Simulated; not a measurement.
# B2H (quartet): inputs that go wrong at distance B1–H3 = 1.588 Å

2 inputs are run for B2H (quartet) as typed; the log has to tell whether the result can be used and what must change.

Computed with an electronic-structure code, Gaussian basis. Level: the settings change from run to run.

24 further runs of the same task are left out: 2 for a known fault of the program, 17 that didn't finish, 5 set aside as unsound or not needed.

### 1 The system

The geometry derives from a PBE0/def2-TZVP stationary point (not a proven minimum). One bond is set to the value named and the two fragments are kept rigid.

3 atoms, charge 0, spin multiplicity 4.

Atoms are counted from 1 here; the program's logs count them from 0.

Bond lengths: B1–B2 1.520 Å.

### 2 Attempt 1

File in.yaml:

```yaml
crystal:
  periodic: [false, false, false]
  atoms:
    - {symbol: B, position_ang: [0.000000, 0.000000, -0.022524]}
    - {symbol: B, position_ang: [0.000000, 0.000000, -1.542951]}
    - {symbol: H, position_ang: [0.000000, 0.000000, 1.565476]}
basis:
  gaussian: {orbitals: 6-31G}
magnetization: {spin_polarized: false, initial_magnetization: 3}
correlation: {method: sc_nevpt2, electrons: valence, active_space: {window: {electrons: 5, orbitals: 5}, states: [{multiplicity: 4, irrep: 12, weights: [1]}]}}
```

On the command line:

```sh
$ dft run in.yaml --threads 1 --pin off --events-out ev --progress --plain --max-ram 2393MiB
```

Standard output:

```text
Functional definition: HF
  name "HF"
  cite "Fock, Z. Phys. 61, 126 (1930) doi:10.1007/BF01340294"
  parent pbe
  exchange = exact_x
  correlation = 0
439 factors; integrals over basis functions are off by at most 1.5e-7 eV
mean field evaluation 1: about -1351.3286 eV, gradient 9.1e0 eV
mean field evaluation 2: about -1351.3350 eV, gradient 9.1e0 eV
mean field evaluation 4: about -1353.1152 eV, gradient 1.9e0 eV
mean field evaluation 8: about -1353.1553 eV, gradient 1.6e-1 eV
mean field -1353.15563646 eV, -49.7275524382 hartree, gradient 1.8e-6 eV, S^2 3.750000; 0 other end points of the search recorded, 0 dependent functions left out
reference -1353.15563646 eV, -49.7275524382 hartree; 7, 4 occupied and 13, 16 virtual orbitals, 439 factors
Error: the irrep 12 is not accepted for these orbitals, which take A1, B1, B2, A2, or 1 to 4
```

Wall time 0.24 s (1 thread of Intel Xeon at 2.50GHz, shared host).

Diagnosis: The run stopped with an error. The symmetry label isn't in the molecule's group. Fix: name an irrep that the log lists.

### 3 Attempt 2

File in.yaml:

```yaml
crystal:
  periodic: [false, false, false]
  atoms:
    - {symbol: B, position_ang: [0.000000, 0.000000, -0.022524]}
    - {symbol: B, position_ang: [0.000000, 0.000000, -1.542951]}
    - {symbol: H, position_ang: [0.000000, 0.000000, 1.565476]}
basis:
  gaussian: {orbitals: 6-31G}
correlation: {method: sc_nevpt2, electrons: all, active_space: {window: {electrons: 5, orbitals: 5}}}
accuracy: high
scf: {lower_state_search: off}
magnetization: {spin_polarized: true, initial_magnetization: 3}
```

Launched as before.

Standard output:

```text
Error: invalid value for `correlation.active_space`: it starts from restricted Hartree–Fock orbitals; set hamiltonian.xc: hf without magnetization.spin_polarized
```

It took 0.03 s on 1 thread of Intel Xeon at 2.50GHz, shared host.

Diagnosis: The run was refused. An active space is asked on unrestricted orbitals. Fix: drop spin_polarized: true.

### 4 Summary

```
attempt              level                ended                                              cause    time
      1  NEVPT2(5,5)/6-31G  stopped by an error   the symmetry label isn't in the molecule's group  0.24 s
      2  NEVPT2(5,5)/6-31G              refused  an active space is asked on unrestricted orbitals  0.03 s
```

1 stopped by an error, 1 refused.
